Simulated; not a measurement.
# BH2+ (singlet): correlated methods under varied settings at distance B1–H2 = 1.273 Å

Aim: run BH2+ (singlet) at one geometry under a spread of methods and options, and see what each costs and gives.

Computed with an electronic-structure code, Gaussian basis. Level: the settings change from run to run.

18 further runs of the same task are left out: 11 that didn't finish, 7 set aside as unsound or not needed.

### 1 The system

The geometry derives from a PBE0/def2-TZVP stationary point (not a proven minimum). One bond is set to the value named and the two fragments are kept rigid.

3 atoms, charge 1, spin multiplicity 1.

Atoms are counted from 1 here; the program's logs count them from 0.

Bond lengths: B1–H2 1.273 Å, B1–H3 1.179 Å. Angles: H2–B1–H3 180.0°.

### 2 NEVPT4(SD)(2,3)/6-31G

Input file in.yaml:

```yaml
crystal:
  periodic: [false, false, false]
  atoms:
    - {symbol: B, position_ang: [0.000000, 0.000000, 0.031273]}
    - {symbol: H, position_ang: [0.000000, 0.000000, -1.241727]}
    - {symbol: H, position_ang: [0.000000, 0.000000, 1.210454]}
basis:
  gaussian: {orbitals: 6-31G}
total_charge: 1
correlation: {method: fic_nevpt4_sd, electrons: valence, active_space: {window: {electrons: 2, orbitals: 3}, states: [{multiplicity: 1, weights: [1, 0.5, 0.5]}], root: 1}}
accuracy: high
```

Command:

```sh
$ dft run in.yaml --threads 1 --pin off --events-out ev --progress --plain --max-ram 2393MiB
```

What it wrote:

```text
Functional definition: HF
  name "HF"
  cite "Fock, Z. Phys. 61, 126 (1930) doi:10.1007/BF01340294"
  parent pbe
  exchange = exact_x
  correlation = 0
290 factors; integrals over basis functions are off by at most 1.9e-9 eV
mean field evaluation 1: about -692.4010 eV, gradient 7.4e0 eV
mean field evaluation 2: about -692.3985 eV, gradient 7.4e0 eV
mean field evaluation 4: about -692.6800 eV, gradient 2.0e-1 eV
mean field evaluation 8: about -692.6801 eV, gradient 1.4e-5 eV
mean field -692.68014170 eV, -25.4555256919 hartree, gradient 1.4e-8 eV, S^2 0.000000; 0 other end points of the search recorded, 0 dependent functions left out
reference -692.68014170 eV, -25.4555256919 hartree; 3, 3 occupied and 10, 10 virtual orbitals, 290 factors
state -692.65985168 eV, -25.4547800474 hartree
state -685.12684129 eV, -25.1779470216 hartree
state -685.12684129 eV, -25.1779470216 hartree
state -692.65985168 eV, -25.4547800474 hartree; corrected -693.96361837 eV, -25.5026925897 hartree
state -685.12684129 eV, -25.1779470216 hartree; corrected -687.06379712 eV, -25.2491288354 hartree
state -685.12684129 eV, -25.1779470216 hartree; corrected -687.06379712 eV, -25.2491288354 hartree
Total energy: -687.06379712 eV, -25.2491288354 hartree
```

Run time: 0.24 s. Hardware: 1 thread of Arm Neoverse V2, shared host.

From the report: 3 determinants; active occupations (of the averaged states) 1.50, 0.25, 0.25.

### 3 CCSDT(Q)/B/6-31G*

Input file in.yaml:

```yaml
crystal:
  periodic: [false, false, false]
  atoms:
    - {symbol: B, position_ang: [0.000000, 0.000000, 0.031273]}
    - {symbol: H, position_ang: [0.000000, 0.000000, -1.241727]}
    - {symbol: H, position_ang: [0.000000, 0.000000, 1.210454]}
basis:
  gaussian: {orbitals: "6-31G*"}
total_charge: 1
magnetization: {spin_polarized: true, initial_magnetization: 0}
hamiltonian: {xc: {name: PBE}, pseudopotentials: {relativity: scalar}}
correlation: {method: ccsdt_q_b, electrons: outside_noble_gas}
scf: {lower_state_search: light}
output: {forces: true}
```

The command is unchanged.

What it wrote (excerpt; [...] marks lines left out):

```text
Functional definition: PBE
  name "PBE"
  cite "Perdew, Burke & Ernzerhof, Phys. Rev. Lett. 77, 3865 (1996) doi:10.1103/PhysRevLett.77.3865"
  parent pbe
[...]
322 factors; integrals over basis functions are off by at most 1.2e-7 eV
[...]
mean field -695.84751780 eV, -25.5719246169 hartree, gradient 1.8e-6 eV, S^2 0.000000; 0 other end points of the search recorded, 0 dependent functions left out
1 core orbitals not correlated: weight in the atoms' cores, before any rotation towards them, 1.000 or more for the frozen orbitals, at most 0.000 for the correlated occupied ones
reference -693.00399200 eV, -25.4674269711 hartree; 2, 2 occupied and 16, 16 virtual orbitals, 322 factors
second order -1.37634298 eV of doubles, -0.05889316 eV of singles
cycle   1  -1.71697133 eV  change   -2.8e-1 eV  update   3.8e-2
[...]
cycle  10  -1.85559363 eV  change   -1.5e-7 eV  update   1.5e-7
perturbative correction -0.00040600 eV, -0.0000149202 hartree
[...]
Total energy: -694.85999163 eV, -25.5356336993 hartree
Relativity: scalar
Atom 0 at     0.000000     0.000000     0.031273 Å, force     0.000000    -0.000000    -2.092983 eV/Å
Atom 1 at     0.000000     0.000000    -1.241727 Å, force    -0.000000     0.000000     2.058094 eV/Å
Atom 2 at     0.000000     0.000000     1.210454 Å, force     0.000000     0.000000     0.034888 eV/Å
Dipole moment:     0.000000    -0.000000    -0.005842 e Å
```

Wall time 2.2 s (1 thread of Arm Neoverse V2, shared host).

From the report: ⟨S²⟩ of the determinant 0.000 (pure singlet: 0.00); correlation -1.8560 eV; T1 0.011; largest double amplitude 0.07. The orbitals are Kohn-Sham ones, so correlation energy and T1 don't compare with those on Hartree-Fock orbitals.

### 4 CCSDT(Q)/B on RHF/6-31G

Input file in.yaml:

```yaml
crystal:
  periodic: [false, false, false]
  atoms:
    - {symbol: B, position_ang: [0.000000, 0.000000, 0.031273]}
    - {symbol: H, position_ang: [0.000000, 0.000000, -1.241727]}
    - {symbol: H, position_ang: [0.000000, 0.000000, 1.210454]}
basis:
  gaussian: {orbitals: 6-31G}
total_charge: 1
magnetization: {spin_polarized: false}
correlation: {method: ccsdt_q_b, electrons: outside_noble_gas}
accuracy: high
output: {forces: true}
```

Same command.

What it wrote (excerpt; [...] marks lines left out):

```text
Functional definition: HF
  name "HF"
  cite "Fock, Z. Phys. 61, 126 (1930) doi:10.1007/BF01340294"
  parent pbe
[...]
290 factors; integrals over basis functions are off by at most 1.9e-9 eV
[...]
mean field -692.68014170 eV, -25.4555256919 hartree, gradient 1.4e-8 eV, S^2 0.000000; 0 other end points of the search recorded, 0 dependent functions left out
1 core orbitals not correlated: weight in the atoms' cores, before any rotation towards them, 1.000 or more for the frozen orbitals, at most 0.000 for the correlated occupied ones
reference -692.68014170 eV, -25.4555256919 hartree; 2, 2 occupied and 10, 10 virtual orbitals, 290 factors
second order -0.97611916 eV of doubles, -0.00000000 eV of singles
cycle   1  -1.23760362 eV  change   -2.6e-1 eV  update   3.9e-2
[...]
cycle  17  -1.38405271 eV  change   4.0e-10 eV  update  3.6e-10
perturbative correction -0.00051736 eV, -0.0000190125 hartree
[...]
Total energy: -694.06471177 eV, -25.5064077034 hartree
Atom 0 at     0.000000     0.000000     0.031273 Å, force    -0.000000     0.000000    -2.066404 eV/Å
Atom 1 at     0.000000     0.000000    -1.241727 Å, force     0.000000    -0.000000     1.845989 eV/Å
Atom 2 at     0.000000     0.000000     1.210454 Å, force     0.000000    -0.000000     0.220415 eV/Å
Dipole moment:    -0.000000     0.000000    -0.003650 e Å
```

It took 0.39 s on 1 thread of Arm Neoverse V2, shared host.

From the report: correlation -1.3846 eV; T1 0.007; largest double amplitude 0.07.

### 5 FCI/6-31G*

in.yaml: that of step 4 with these lines changed.

```diff
@@ -7,6 +7,5 @@
 basis:
-  gaussian: {orbitals: 6-31G}
+  gaussian: {orbitals: "6-31G*", fitting: {mean_field: def2-universal-jkfit}}
 total_charge: 1
-magnetization: {spin_polarized: false}
-correlation: {method: ccsdt_q_b, electrons: outside_noble_gas}
+correlation: {method: fci, electrons: outside_noble_gas}
 accuracy: high
```

The command is unchanged.

What it wrote (excerpt; [...] marks lines left out):

```text
Functional definition: HF
  name "HF"
  cite "Fock, Z. Phys. 61, 126 (1930) doi:10.1007/BF01340294"
  parent pbe
[...]
111 factors; integrals over basis functions are off by at most 7.6e-2 eV
[...]
mean field -692.94567577 eV, -25.4652838891 hartree, gradient 5.3e-9 eV, S^2 0.000000; 0 other end points of the search recorded, 0 dependent functions left out
1 core orbitals not correlated: weight in the atoms' cores, before any rotation towards them, 1.000 or more for the frozen orbitals, at most 0.000 for the correlated occupied ones
reference -692.94567577 eV, -25.4652838891 hartree; 2, 2 occupied and 16, 16 virtual orbitals, 111 factors
state -694.72352217 eV, -25.5306185394 hartree
[...]
Total energy: -694.72352217 eV, -25.5306185394 hartree
Atom 0 at     0.000000     0.000000     0.031273 Å, force     0.000000     0.000000    -2.092215 eV/Å
Atom 1 at     0.000000     0.000000    -1.241727 Å, force    -0.000000    -0.000000     2.055591 eV/Å
Atom 2 at     0.000000     0.000000     1.210454 Å, force     0.000000    -0.000000     0.036624 eV/Å
Dipole moment:     0.000000     0.000000    -0.005824 e Å
```

Run time: 0.54 s. Hardware: 1 thread of Arm Neoverse V2, shared host.

From the report: 6,713 determinants, symmetry A1.

### 6 CCSD on UHF/cc-pVTZ-DK

Input file in.yaml:

```yaml
crystal:
  periodic: [false, false, false]
  atoms:
    - {symbol: B, position_ang: [0.000000, 0.000000, 0.031273]}
    - {symbol: H, position_ang: [0.000000, 0.000000, -1.241727]}
    - {symbol: H, position_ang: [0.000000, 0.000000, 1.210454]}
basis:
  gaussian: {orbitals: cc-pVTZ-DK}
total_charge: 1
magnetization: {spin_polarized: true, initial_magnetization: 0}
correlation: {method: ccsd, electrons: outside_noble_gas}
scf: {lower_state_search: light}
```

Same command.

What it wrote (excerpt; [...] marks lines left out):

```text
Functional definition: HF
  name "HF"
  cite "Fock, Z. Phys. 61, 126 (1930) doi:10.1007/BF01340294"
  parent pbe
[...]
325 factors; integrals over basis functions are off by at most 1.3e-3 eV
[...]
mean field -693.35797036 eV, -25.4804354359 hartree, gradient 2.3e-6 eV, S^2 0.000000; 0 other end points of the search recorded, 0 dependent functions left out
1 core orbitals not correlated: weight in the atoms' cores, before any rotation towards them, 1.000 or more for the frozen orbitals, at most 0.000 for the correlated occupied ones
reference -693.35797036 eV, -25.4804354359 hartree; 2, 2 occupied and 55, 55 virtual orbitals, 325 factors
second order -1.87436500 eV of doubles, -0.00000000 eV of singles
cycle   1  -2.20115246 eV  change   -3.3e-1 eV  update   4.0e-2
[...]
cycle   8  -2.34323384 eV  change    9.6e-7 eV  update   3.5e-6
Total energy: -695.70120420 eV, -25.5665476912 hartree
Relativity: scalar
```

It took 0.48 s on 1 thread of Arm Neoverse V2, shared host.

From the report: ⟨S²⟩ of the determinant 0.000 (pure singlet: 0.00); correlation -2.3432 eV; T1 0.006; largest double amplitude 0.06.

### 7 HF/def2-TZVP

in.yaml: that of step 6 with these lines changed.

```diff
@@ -7,6 +7,6 @@
 basis:
-  gaussian: {orbitals: cc-pVTZ-DK}
+  gaussian: {orbitals: def2-TZVP}
 total_charge: 1
 magnetization: {spin_polarized: true, initial_magnetization: 0}
-correlation: {method: ccsd, electrons: outside_noble_gas}
-scf: {lower_state_search: light}
+hamiltonian: {xc: hf}
+output: {orbitals: {seedname: orbitals}}
```

Launched as before.

What it wrote:

```text
Functional definition: HF
  name "HF"
  cite "Fock, Z. Phys. 61, 126 (1930) doi:10.1007/BF01340294"
  parent pbe
  exchange = exact_x
  correlation = 0
313 factors; their error is unknown
mean field evaluation 1: about -692.8478 eV, gradient 5.6e0 eV
mean field evaluation 2: about -693.1583 eV, gradient 1.5e0 eV
mean field evaluation 4: about -693.1854 eV, gradient 1.0e-1 eV
mean field evaluation 8: about -693.1788 eV, gradient 2.4e-5 eV
mean field -693.17882917 eV, -25.4738521185 hartree, gradient 2.0e-5 eV, S^2 0.000000; 0 other end points of the search recorded, 0 dependent functions left out
reference -693.17882917 eV, -25.4738521185 hartree; 3, 3 occupied and 40, 40 virtual orbitals, 313 factors
Total energy: -693.17882917 eV, -25.4738521185 hartree
```

Run time: 0.09 s. Hardware: 1 thread of Arm Neoverse V2, shared host.

From the report: ⟨S²⟩ of the determinant 0.000 (pure singlet: 0.00).

### 8 CCSD on RHF/cc-pVDZ

Input file in.yaml:

```yaml
crystal:
  periodic: [false, false, false]
  atoms:
    - {symbol: B, position_ang: [0.000000, 0.000000, 0.031273]}
    - {symbol: H, position_ang: [0.000000, 0.000000, -1.241727]}
    - {symbol: H, position_ang: [0.000000, 0.000000, 1.210454]}
basis:
  gaussian: {orbitals: cc-pVDZ}
total_charge: 1
magnetization: {spin_polarized: false}
hamiltonian: {pseudopotentials: {relativity: scalar}}
correlation: {method: ccsd, electrons: outside_noble_gas}
scf: {omitted_lower_state_checks: [cluster_reference]}
```

Same command.

What it wrote (excerpt; [...] marks lines left out):

```text
Functional definition: HF
  name "HF"
  cite "Fock, Z. Phys. 61, 126 (1930) doi:10.1007/BF01340294"
  parent pbe
[...]
221 factors; integrals over basis functions are off by at most 6.7e-4 eV
[...]
mean field -693.18208076 eV, -25.4739716124 hartree, gradient 3.1e-6 eV, S^2 0.000000; 0 other end points of the search recorded, 0 dependent functions left out
1 core orbitals not correlated: weight in the atoms' cores, before any rotation towards them, 1.000 or more for the frozen orbitals, at most 0.000 for the correlated occupied ones
reference -693.18208076 eV, -25.4739716124 hartree; 2, 2 occupied and 21, 21 virtual orbitals, 221 factors
second order -1.52514643 eV of doubles, -0.00000000 eV of singles
cycle   1  -1.87965242 eV  change   -3.5e-1 eV  update   4.2e-2
[...]
cycle   9  -2.02642069 eV  change   -2.4e-7 eV  update   4.5e-7
Total energy: -695.20850145 eV, -25.5484411991 hartree
Relativity: scalar
Checks for a lower state left out: cluster_reference
```

Run time: 0.12 s. Hardware: 1 thread of Arm Neoverse V2, shared host.

From the report: correlation -2.0264 eV; T1 0.006; largest double amplitude 0.06.

### 9 BCCD on UHF/aug-cc-pVDZ

Input file in.yaml:

```yaml
crystal:
  periodic: [false, false, false]
  atoms:
    - {symbol: B, position_ang: [0.000000, 0.000000, 0.031273]}
    - {symbol: H, position_ang: [0.000000, 0.000000, -1.241727]}
    - {symbol: H, position_ang: [0.000000, 0.000000, 1.210454]}
basis:
  gaussian: {orbitals: aug-cc-pVDZ}
total_charge: 1
magnetization: {spin_polarized: true, initial_magnetization: 0}
correlation: {method: bccd, electrons: all}
output: {forces: true}
```

The command is unchanged.

What it wrote (excerpt; [...] marks lines left out):

```text
Functional definition: HF
  name "HF"
  cite "Fock, Z. Phys. 61, 126 (1930) doi:10.1007/BF01340294"
  parent pbe
[...]
398 factors; integrals over basis functions are off by at most 1.1e-3 eV
[...]
mean field -693.03076479 eV, -25.4684108530 hartree, gradient 5.5e-6 eV, S^2 0.000000; 0 other end points of the search recorded, 0 dependent functions left out
reference -693.03076479 eV, -25.4684108530 hartree; 3, 3 occupied and 38, 38 virtual orbitals, 398 factors
second order -1.60715797 eV of doubles, -0.00000000 eV of singles
cycle   1  -1.96325382 eV  change   -3.6e-1 eV  update   4.2e-2
[...]
cycle   9  -2.10816998 eV  change    1.1e-6 eV  update   7.4e-7
[...]
Total energy: -695.13893477 eV, -25.5458846708 hartree
Atom 0 at     0.000000     0.000000     0.031273 Å, force    -0.000000     0.000000    -2.118008 eV/Å
Atom 1 at     0.000000     0.000000    -1.241727 Å, force    -0.000000     0.000000     1.862171 eV/Å
Atom 2 at     0.000000     0.000000     1.210454 Å, force     0.000000    -0.000000     0.255837 eV/Å
Dipole moment:     0.000000    -0.000000    -0.007270 e Å
```

Run time: 1.5 s. Hardware: 1 thread of Arm Neoverse V2, shared host.

From the report: ⟨S²⟩ of the determinant 0.000 (pure singlet: 0.00); correlation -2.1082 eV; largest double amplitude 0.06.

### 10 CASSCF(2,9)/6-31++G**

Input file in.yaml:

```yaml
crystal:
  periodic: [false, false, false]
  atoms:
    - {symbol: B, position_ang: [0.000000, 0.000000, 0.031273]}
    - {symbol: H, position_ang: [0.000000, 0.000000, -1.241727]}
    - {symbol: H, position_ang: [0.000000, 0.000000, 1.210454]}
basis:
  gaussian: {orbitals: "6-31++G**"}
total_charge: 1
correlation: {active_space: {window: {electrons: 2, orbitals: 9}}}
```

Same command.

What it wrote:

```text
Functional definition: HF
  name "HF"
  cite "Fock, Z. Phys. 61, 126 (1930) doi:10.1007/BF01340294"
  parent pbe
  exchange = exact_x
  correlation = 0
279 factors; integrals over basis functions are off by at most 1.2e-3 eV
mean field evaluation 1: about -692.7137 eV, gradient 7.8e0 eV
mean field evaluation 2: about -692.7119 eV, gradient 7.8e0 eV
mean field evaluation 4: about -693.0266 eV, gradient 1.4e-1 eV
mean field evaluation 8: about -693.0267 eV, gradient 9.0e-5 eV
mean field -693.02672389 eV, -25.4682623528 hartree, gradient 1.3e-6 eV, S^2 0.000000; 0 other end points of the search recorded, 0 dependent functions left out
reference -693.02672389 eV, -25.4682623528 hartree; 3, 3 occupied and 28, 28 virtual orbitals, 279 factors
state -693.93638714 eV, -25.5016918606 hartree
the orbitals are reached from a further start. From the first start the search ends at -693.92619113 eV, -25.5013171639 hartree
Total energy: -693.93638714 eV, -25.5016918606 hartree
```

Wall time 1.2 s (1 thread of Arm Neoverse V2, shared host).

From the report: 81 determinants; active occupations 1.96, 0.02, 0.01, 0.01, 0.00, 0.00, 0.00, 0.00, 0.00.

### 11 All runs side by side

| level | correlated | functions | energy (eV) | time |
| --- | --- | --- | --- | --- |
| NEVPT4(SD)(2,3)/6-31G (excited root 1 of an average) | valence | 13 | -687.0638 | 0.24 s |
| CCSDT(Q)/B/6-31G* (on PBE orbitals, relativity set) | outside noble gas | 19 | -694.8600 | 2.2 s |
| CCSDT(Q)/B on RHF/6-31G | outside noble gas | 13 | -694.0647 | 0.39 s |
| FCI/6-31G* | outside noble gas | 19 | -694.7235 | 0.54 s |
| CCSD on UHF/cc-pVTZ-DK | outside noble gas | 58 | -695.7012 | 0.48 s |
| HF/def2-TZVP |  | 43 | -693.1788 | 0.09 s |
| CCSD on RHF/cc-pVDZ (relativity set) | outside noble gas | 24 | -695.2085 | 0.12 s |
| BCCD on UHF/aug-cc-pVDZ | all | 41 | -695.1389 | 1.5 s |
| CASSCF(2,9)/6-31++G** |  | 31 | -693.9364 | 1.2 s |

### 12 Outcome

| quantity | value |
| --- | --- |
| runs | 9 |
| quickest | HF/def2-TZVP, 0.09 s |
| slowest | CCSDT(Q)/B/6-31G* (on PBE orbitals, relativity set), 2.2 s |

**Reading.** Total energies in different bases, with other cores or another treatment of relativity can't be set against each other. CCSDT(Q)/B/6-31G* (on PBE orbitals, relativity set) took 25 times as long as HF/def2-TZVP; the jobs differ in more than the method.
